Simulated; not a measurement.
# BH3S (triplet): PBE0, B3LYP, r2SCANh over a scan of the distance B1–H4 along a hydrogen transfer, cc-pVDZ

How well do these functionals follow the top wave-function level for BH3S (triplet) over a scan of the distance B1–H4 along a hydrogen transfer?

Computed with an electronic-structure code, Gaussian basis. Level: cc-pVDZ, all electrons in the functionals.

Plan: PBE0, B3LYP, r2SCANh, at 1.110 Å; 1.194 Å; 1.251 Å; 1.308 Å; 1.366 Å; 1.423 Å; 1.481 Å; 1.538 Å; 1.596 Å.

12 further runs of the same task are left out: 7 for a known fault of the program, 5 that didn't finish.

## 1. What is computed

The geometry derives from fragments relaxed apart (PBE0/def2-TZVP) and kept rigid, so it is no stationary point. A hydrogen atom is moved between rigid fragments.

5 atoms, charge 0, spin multiplicity 3.

Atoms are counted from 1 here; the program's logs count them from 0.

Bond lengths: B1–H2 1.193 Å, B1–H3 1.193 Å, B1–H4 1.193 Å. Angles: H2–B1–H3 120.0°, H2–B1–H4 120.0°, H3–B1–H4 120.0°.

No dispersion term is added. B3LYP takes the VWN-RPA correlation.

The geometry shown and the zero of energy belong to the point 1.194 Å. The yardstick, UCCSDT(Q), and other wave-function levels (R restricted, U unrestricted, valence and pair active spaces) come from earlier runs.

## 2. PBE0, 1.110 Å

Input file in.yaml:

```yaml
crystal:
  periodic: [false, false, false]
  atoms:
    - {symbol: B, position_ang: [-2.077161, 0.000000, 0.000000]}
    - {symbol: H, position_ang: [-2.673894, 1.033571, 0.000000]}
    - {symbol: H, position_ang: [-2.673894, -1.033571, 0.000000]}
    - {symbol: H, position_ang: [-0.967161, 0.000000, 0.000000]}
    - {symbol: S, position_ang: [0.898839, 0.000000, 0.000000]}
basis:
  gaussian: {orbitals: cc-pVDZ}
magnetization: {spin_polarized: true, initial_magnetization: 2}
hamiltonian: {xc: {name: PBE0}}
output: {orbitals: {seedname: orbitals}}
```

Run with:

```
$ dft run in.yaml --threads 1 --pin off --events-out ev --progress --plain --max-ram 2393MiB
```

The log of the run (excerpt; [...] marks lines left out):

```text
Functional definition: PBE0
  name "PBE0"
  cite "Adamo & Barone, J. Chem. Phys. 110, 6158 (1999) doi:10.1063/1.478522"
  cite "Perdew, Burke & Ernzerhof, Phys. Rev. Lett. 77, 3865 (1996) doi:10.1103/PhysRevLett.77.3865"
  parent pbe
[...]
451 factors; integrals over basis functions are off by at most 1.6e-3 eV
[...]
mean field -11551.49553402 eV, -424.5096309905 hartree, gradient 2.4e-6 eV, S^2 2.004164; 2 other end points of the search recorded, 0 dependent functions left out
reference -11551.49555628 eV, -424.5096318085 hartree; 13, 11 occupied and 34, 36 virtual orbitals, 451 factors
Total energy: -11551.49555628 eV, -424.5096318085 hartree
```

Wall time 1.9 s (1 thread of Intel Xeon Platinum 8488C, shared host).

From the report: ⟨S²⟩ of the determinant 2.004 (pure triplet: 2.00).

## 3. PBE0, 1.194 Å

Input file in.yaml:

```yaml
crystal:
  periodic: [false, false, false]
  atoms:
    - {symbol: B, position_ang: [-2.078994, 0.000000, 0.000000]}
    - {symbol: H, position_ang: [-2.675727, 1.033571, 0.000000]}
    - {symbol: H, position_ang: [-2.675727, -1.033571, 0.000000]}
    - {symbol: H, position_ang: [-0.885528, 0.000000, 0.000000]}
    - {symbol: S, position_ang: [0.897006, 0.000000, 0.000000]}
basis:
  gaussian: {orbitals: cc-pVDZ}
magnetization: {spin_polarized: true, initial_magnetization: 2}
hamiltonian: {xc: {name: PBE0}}
output: {orbitals: {seedname: orbitals}}
```

Same command.

The log of the run (excerpt; [...] marks lines left out):

```text
Functional definition: PBE0
  name "PBE0"
  cite "Adamo & Barone, J. Chem. Phys. 110, 6158 (1999) doi:10.1063/1.478522"
  cite "Perdew, Burke & Ernzerhof, Phys. Rev. Lett. 77, 3865 (1996) doi:10.1103/PhysRevLett.77.3865"
  parent pbe
[...]
454 factors; integrals over basis functions are off by at most 1.8e-3 eV
[...]
mean field -11551.62135951 eV, -424.5142549918 hartree, gradient 2.7e-6 eV, S^2 2.004847; 2 other end points of the search recorded, 0 dependent functions left out
reference -11551.62138168 eV, -424.5142558066 hartree; 13, 11 occupied and 34, 36 virtual orbitals, 454 factors
Total energy: -11551.62138168 eV, -424.5142558066 hartree
```

It took 2 s on 1 thread of Intel Xeon Platinum 8488C, shared host.

From the report: ⟨S²⟩ of the determinant 2.005 (pure triplet: 2.00).

## 4. PBE0, 1.251 Å

Input file in.yaml:

```yaml
crystal:
  periodic: [false, false, false]
  atoms:
    - {symbol: B, position_ang: [-2.080257, 0.000000, 0.000000]}
    - {symbol: H, position_ang: [-2.676990, 1.033571, 0.000000]}
    - {symbol: H, position_ang: [-2.676991, -1.033571, 0.000000]}
    - {symbol: H, position_ang: [-0.829257, 0.000000, 0.000000]}
    - {symbol: S, position_ang: [0.895743, 0.000000, 0.000000]}
basis:
  gaussian: {orbitals: cc-pVDZ}
magnetization: {spin_polarized: true, initial_magnetization: 2}
hamiltonian: {xc: {name: PBE0}}
output: {forces: true, orbitals: {seedname: orbitals}}
```

Launched as before.

The log of the run:

```text
Functional definition: PBE0
  name "PBE0"
  cite "Adamo & Barone, J. Chem. Phys. 110, 6158 (1999) doi:10.1063/1.478522"
  cite "Perdew, Burke & Ernzerhof, Phys. Rev. Lett. 77, 3865 (1996) doi:10.1103/PhysRevLett.77.3865"
  parent pbe
  parameter a = 0.25
  parameter kappa = 0.804
  parameter beta = 0.06672455060314922
  exchange = (1 - a)*pbe_x(kappa = kappa, mu = beta*pi^2/3) + a*exact_x
  correlation = pbe_c(beta = beta)
455 factors; integrals over basis functions are off by at most 1.2e-3 eV
mean field evaluation 1: about -11551.0184 eV, gradient 7.6e0 eV
mean field evaluation 2: about -11551.3019 eV, gradient 5.4e0 eV
mean field evaluation 4: about -11551.5395 eV, gradient 2.8e-1 eV
mean field evaluation 8: about -11551.6134 eV, gradient 2.2e-2 eV
mean field evaluation 16: about -11551.6134 eV, gradient 1.3e-5 eV
mean field -11551.61337462 eV, -424.5139615524 hartree, gradient 3.0e-6 eV, S^2 2.005511; 2 other end points of the search recorded, 0 dependent functions left out
the calculation of the forces begins
reference -11551.61339675 eV, -424.5139623659 hartree; 13, 11 occupied and 34, 36 virtual orbitals, 455 factors
Total energy: -11551.61339675 eV, -424.5139623659 hartree
Atom 0 at    -2.080257     0.000000     0.000000 Å, force    -0.474114     0.000000    -0.000000 eV/Å
Atom 1 at    -2.676990     1.033571     0.000000 Å, force     0.025137     0.337639     0.000000 eV/Å
Atom 2 at    -2.676991    -1.033571     0.000000 Å, force     0.025137    -0.337639    -0.000000 eV/Å
Atom 3 at    -0.829257     0.000000     0.000000 Å, force    -0.621243     0.000000    -0.000000 eV/Å
Atom 4 at     0.895743     0.000000     0.000000 Å, force     1.045083    -0.000000     0.000000 eV/Å
Dipole moment:    -0.288261     0.000000    -0.000000 e Å
```

Wall time 2.4 s (1 thread of Intel Xeon Platinum 8488C, shared host).

From the report: ⟨S²⟩ of the determinant 2.006 (pure triplet: 2.00).

From 1.194 Å: +0.2 kcal/mol.

## 5. PBE0, 1.308 Å

Input file in.yaml:

```yaml
crystal:
  periodic: [false, false, false]
  atoms:
    - {symbol: B, position_ang: [-2.081509, 0.000000, 0.000000]}
    - {symbol: H, position_ang: [-2.678242, 1.033571, 0.000000]}
    - {symbol: H, position_ang: [-2.678242, -1.033571, 0.000000]}
    - {symbol: H, position_ang: [-0.773509, 0.000000, 0.000000]}
    - {symbol: S, position_ang: [0.894491, 0.000000, 0.000000]}
basis:
  gaussian: {orbitals: cc-pVDZ}
magnetization: {spin_polarized: true, initial_magnetization: 2}
hamiltonian: {xc: {name: PBE0}}
output: {orbitals: {seedname: orbitals}}
```

Same command.

The log of the run (excerpt; [...] marks lines left out):

```text
Functional definition: PBE0
  name "PBE0"
  cite "Adamo & Barone, J. Chem. Phys. 110, 6158 (1999) doi:10.1063/1.478522"
  cite "Perdew, Burke & Ernzerhof, Phys. Rev. Lett. 77, 3865 (1996) doi:10.1103/PhysRevLett.77.3865"
  parent pbe
[...]
453 factors; integrals over basis functions are off by at most 1.8e-3 eV
[...]
mean field -11551.55794690 eV, -424.5119246214 hartree, gradient 3.2e-6 eV, S^2 2.006301; 2 other end points of the search recorded, 0 dependent functions left out
reference -11551.55796903 eV, -424.5119254348 hartree; 13, 11 occupied and 34, 36 virtual orbitals, 453 factors
Total energy: -11551.55796903 eV, -424.5119254348 hartree
```

It took 2.1 s on 1 thread of Intel Xeon Platinum 8488C, shared host.

From the report: ⟨S²⟩ of the determinant 2.006 (pure triplet: 2.00).

From 1.194 Å: +1.5 kcal/mol.

## 6. PBE0, 1.366 Å

Input file in.yaml:

```yaml
crystal:
  periodic: [false, false, false]
  atoms:
    - {symbol: B, position_ang: [-2.082783, 0.000000, 0.000000]}
    - {symbol: H, position_ang: [-2.679516, 1.033571, 0.000000]}
    - {symbol: H, position_ang: [-2.679516, -1.033571, 0.000000]}
    - {symbol: H, position_ang: [-0.716783, 0.000000, 0.000000]}
    - {symbol: S, position_ang: [0.893217, 0.000000, 0.000000]}
basis:
  gaussian: {orbitals: cc-pVDZ}
magnetization: {spin_polarized: true, initial_magnetization: 2}
hamiltonian: {xc: {name: PBE0}}
output: {forces: true, orbitals: {seedname: orbitals}}
```

Same command.

The log of the run:

```text
Functional definition: PBE0
  name "PBE0"
  cite "Adamo & Barone, J. Chem. Phys. 110, 6158 (1999) doi:10.1063/1.478522"
  cite "Perdew, Burke & Ernzerhof, Phys. Rev. Lett. 77, 3865 (1996) doi:10.1103/PhysRevLett.77.3865"
  parent pbe
  parameter a = 0.25
  parameter kappa = 0.804
  parameter beta = 0.06672455060314922
  exchange = (1 - a)*pbe_x(kappa = kappa, mu = beta*pi^2/3) + a*exact_x
  correlation = pbe_c(beta = beta)
453 factors; integrals over basis functions are off by at most 1.6e-3 eV
mean field evaluation 1: about -11550.9621 eV, gradient 7.0e0 eV
mean field evaluation 2: about -11551.2363 eV, gradient 4.4e0 eV
mean field evaluation 4: about -11551.3998 eV, gradient 3.3e-1 eV
mean field evaluation 8: about -11551.4729 eV, gradient 2.6e-2 eV
mean field evaluation 16: about -11551.4729 eV, gradient 1.3e-5 eV
mean field -11551.47292049 eV, -424.5087999585 hartree, gradient 3.4e-6 eV, S^2 2.007133; 1 other end points of the search recorded, 0 dependent functions left out
the calculation of the forces begins
reference -11551.47294266 eV, -424.5088007733 hartree; 13, 11 occupied and 34, 36 virtual orbitals, 453 factors
Total energy: -11551.47294266 eV, -424.5088007733 hartree
Atom 0 at    -2.082783     0.000000     0.000000 Å, force     0.305622    -0.000000    -0.000000 eV/Å
Atom 1 at    -2.679516     1.033571     0.000000 Å, force     0.089330     0.381081     0.000000 eV/Å
Atom 2 at    -2.679516    -1.033571     0.000000 Å, force     0.089330    -0.381081    -0.000000 eV/Å
Atom 3 at    -0.716783     0.000000     0.000000 Å, force    -1.621316     0.000000    -0.000000 eV/Å
Atom 4 at     0.893217     0.000000     0.000000 Å, force     1.137032     0.000000     0.000000 eV/Å
Dipole moment:    -0.347780    -0.000000     0.000000 e Å
```

It took 2 s on 1 thread of Intel Xeon Platinum 8488C, shared host.

From the report: ⟨S²⟩ of the determinant 2.007 (pure triplet: 2.00).

From 1.194 Å: +3.4 kcal/mol.

## 7. PBE0, 1.423 Å

Input file in.yaml:

```yaml
crystal:
  periodic: [false, false, false]
  atoms:
    - {symbol: B, position_ang: [-2.084034, 0.000000, 0.000000]}
    - {symbol: H, position_ang: [-2.680768, 1.033571, 0.000000]}
    - {symbol: H, position_ang: [-2.680768, -1.033571, 0.000000]}
    - {symbol: H, position_ang: [-0.661034, 0.000000, 0.000000]}
    - {symbol: S, position_ang: [0.891966, 0.000000, 0.000000]}
basis:
  gaussian: {orbitals: cc-pVDZ}
magnetization: {spin_polarized: true, initial_magnetization: 2}
hamiltonian: {xc: {name: PBE0}}
output: {forces: true, orbitals: {seedname: orbitals}}
```

Launched as before.

The log of the run:

```text
Functional definition: PBE0
  name "PBE0"
  cite "Adamo & Barone, J. Chem. Phys. 110, 6158 (1999) doi:10.1063/1.478522"
  cite "Perdew, Burke & Ernzerhof, Phys. Rev. Lett. 77, 3865 (1996) doi:10.1103/PhysRevLett.77.3865"
  parent pbe
  parameter a = 0.25
  parameter kappa = 0.804
  parameter beta = 0.06672455060314922
  exchange = (1 - a)*pbe_x(kappa = kappa, mu = beta*pi^2/3) + a*exact_x
  correlation = pbe_c(beta = beta)
453 factors; integrals over basis functions are off by at most 1.4e-3 eV
mean field evaluation 1: about -11550.8880 eV, gradient 6.8e0 eV
mean field evaluation 2: about -11551.1675 eV, gradient 4.0e0 eV
mean field evaluation 4: about -11551.3026 eV, gradient 3.6e-1 eV
mean field evaluation 8: about -11551.3756 eV, gradient 2.8e-2 eV
mean field evaluation 16: about -11551.3756 eV, gradient 1.3e-5 eV
mean field -11551.37563178 eV, -424.5052246643 hartree, gradient 3.2e-6 eV, S^2 2.007787; 1 other end points of the search recorded, 0 dependent functions left out
the calculation of the forces begins
reference -11551.37565404 eV, -424.5052254822 hartree; 13, 11 occupied and 34, 36 virtual orbitals, 453 factors
Total energy: -11551.37565404 eV, -424.5052254822 hartree
Atom 0 at    -2.084034     0.000000     0.000000 Å, force     0.315883    -0.000000    -0.000000 eV/Å
Atom 1 at    -2.680768     1.033571     0.000000 Å, force     0.111946     0.401795    -0.000000 eV/Å
Atom 2 at    -2.680768    -1.033571     0.000000 Å, force     0.111946    -0.401795    -0.000000 eV/Å
Atom 3 at    -0.661034     0.000000     0.000000 Å, force    -1.768546     0.000000     0.000000 eV/Å
Atom 4 at     0.891966     0.000000     0.000000 Å, force     1.228771     0.000000    -0.000000 eV/Å
Dipole moment:    -0.365890     0.000000     0.000000 e Å
```

It took 2.8 s on 1 thread of Intel Xeon Platinum 8488C, shared host.

From the report: ⟨S²⟩ of the determinant 2.008 (pure triplet: 2.00).

From 1.194 Å: +5.7 kcal/mol.

## 8. PBE0, 1.481 Å

Input file in.yaml:

```yaml
crystal:
  periodic: [false, false, false]
  atoms:
    - {symbol: B, position_ang: [-2.085308, 0.000000, 0.000000]}
    - {symbol: H, position_ang: [-2.682041, 1.033571, 0.000000]}
    - {symbol: H, position_ang: [-2.682041, -1.033571, 0.000000]}
    - {symbol: H, position_ang: [-0.604308, 0.000000, 0.000000]}
    - {symbol: S, position_ang: [0.890692, 0.000000, 0.000000]}
basis:
  gaussian: {orbitals: cc-pVDZ}
magnetization: {spin_polarized: true, initial_magnetization: 2}
hamiltonian: {xc: {name: PBE0}}
output: {forces: true, orbitals: {seedname: orbitals}}
```

The command is unchanged.

The log of the run:

```text
Functional definition: PBE0
  name "PBE0"
  cite "Adamo & Barone, J. Chem. Phys. 110, 6158 (1999) doi:10.1063/1.478522"
  cite "Perdew, Burke & Ernzerhof, Phys. Rev. Lett. 77, 3865 (1996) doi:10.1103/PhysRevLett.77.3865"
  parent pbe
  parameter a = 0.25
  parameter kappa = 0.804
  parameter beta = 0.06672455060314922
  exchange = (1 - a)*pbe_x(kappa = kappa, mu = beta*pi^2/3) + a*exact_x
  correlation = pbe_c(beta = beta)
453 factors; integrals over basis functions are off by at most 1.2e-3 eV
mean field evaluation 1: about -11550.7953 eV, gradient 6.7e0 eV
mean field evaluation 2: about -11551.0852 eV, gradient 3.7e0 eV
mean field evaluation 4: about -11551.1972 eV, gradient 3.9e-1 eV
mean field evaluation 8: about -11551.2709 eV, gradient 2.9e-2 eV
mean field evaluation 16: about -11551.2709 eV, gradient 1.3e-5 eV
mean field -11551.27093245 eV, -424.5013770350 hartree, gradient 2.8e-6 eV, S^2 2.008076; 1 other end points of the search recorded, 0 dependent functions left out
the calculation of the forces begins
reference -11551.27095483 eV, -424.5013778572 hartree; 13, 11 occupied and 34, 36 virtual orbitals, 453 factors
Total energy: -11551.27095483 eV, -424.5013778572 hartree
Atom 0 at    -2.085308     0.000000     0.000000 Å, force     0.163318    -0.000000     0.000000 eV/Å
Atom 1 at    -2.682041     1.033571     0.000000 Å, force     0.126732     0.421326     0.000000 eV/Å
Atom 2 at    -2.682041    -1.033571     0.000000 Å, force     0.126732    -0.421326    -0.000000 eV/Å
Atom 3 at    -0.604308     0.000000     0.000000 Å, force    -1.841070     0.000000    -0.000000 eV/Å
Atom 4 at     0.890692     0.000000     0.000000 Å, force     1.424288     0.000000     0.000000 eV/Å
Dipole moment:    -0.374222     0.000000    -0.000000 e Å
```

Wall time 1.9 s (1 thread of Intel Xeon Platinum 8488C, shared host).

From the report: ⟨S²⟩ of the determinant 2.008 (pure triplet: 2.00).

From 1.194 Å: +8.1 kcal/mol.

## 9. PBE0, 1.538 Å

Input file in.yaml:

```yaml
crystal:
  periodic: [false, false, false]
  atoms:
    - {symbol: B, position_ang: [-2.086560, 0.000000, 0.000000]}
    - {symbol: H, position_ang: [-2.683293, 1.033571, 0.000000]}
    - {symbol: H, position_ang: [-2.683293, -1.033571, 0.000000]}
    - {symbol: H, position_ang: [-0.548560, 0.000000, 0.000000]}
    - {symbol: S, position_ang: [0.889440, 0.000000, 0.000000]}
basis:
  gaussian: {orbitals: cc-pVDZ}
magnetization: {spin_polarized: true, initial_magnetization: 2}
hamiltonian: {xc: {name: PBE0}}
output: {forces: true, orbitals: {seedname: orbitals}}
```

Launched as before.

The log of the run:

```text
Functional definition: PBE0
  name "PBE0"
  cite "Adamo & Barone, J. Chem. Phys. 110, 6158 (1999) doi:10.1063/1.478522"
  cite "Perdew, Burke & Ernzerhof, Phys. Rev. Lett. 77, 3865 (1996) doi:10.1103/PhysRevLett.77.3865"
  parent pbe
  parameter a = 0.25
  parameter kappa = 0.804
  parameter beta = 0.06672455060314922
  exchange = (1 - a)*pbe_x(kappa = kappa, mu = beta*pi^2/3) + a*exact_x
  correlation = pbe_c(beta = beta)
453 factors; integrals over basis functions are off by at most 1.4e-3 eV
mean field evaluation 1: about -11550.6886 eV, gradient 6.6e0 eV
mean field evaluation 2: about -11550.9925 eV, gradient 3.4e0 eV
mean field evaluation 4: about -11551.0874 eV, gradient 4.1e-1 eV
mean field evaluation 8: about -11551.1625 eV, gradient 2.8e-2 eV
mean field evaluation 16: about -11551.1625 eV, gradient 1.3e-5 eV
mean field -11551.16251131 eV, -424.4973926314 hartree, gradient 2.7e-6 eV, S^2 2.007889; 2 other end points of the search recorded, 0 dependent functions left out
the calculation of the forces begins
reference -11551.16253381 eV, -424.4973934585 hartree; 13, 11 occupied and 34, 36 virtual orbitals, 453 factors
Total energy: -11551.16253381 eV, -424.4973934585 hartree
Atom 0 at    -2.086560     0.000000     0.000000 Å, force    -0.077745    -0.000000    -0.000000 eV/Å
Atom 1 at    -2.683293     1.033571     0.000000 Å, force     0.132979     0.438238    -0.000000 eV/Å
Atom 2 at    -2.683293    -1.033571     0.000000 Å, force     0.132979    -0.438238     0.000000 eV/Å
Atom 3 at    -0.548560     0.000000     0.000000 Å, force    -1.990096     0.000000    -0.000000 eV/Å
Atom 4 at     0.889440     0.000000     0.000000 Å, force     1.801882     0.000000     0.000000 eV/Å
Dipole moment:    -0.372194    -0.000000     0.000000 e Å
```

Run time: 2.2 s. Hardware: 1 thread of Intel Xeon Platinum 8488C, shared host.

From the report: ⟨S²⟩ of the determinant 2.008 (pure triplet: 2.00).

From 1.194 Å: +10.6 kcal/mol.

(Part 1 of 3 ends here.)
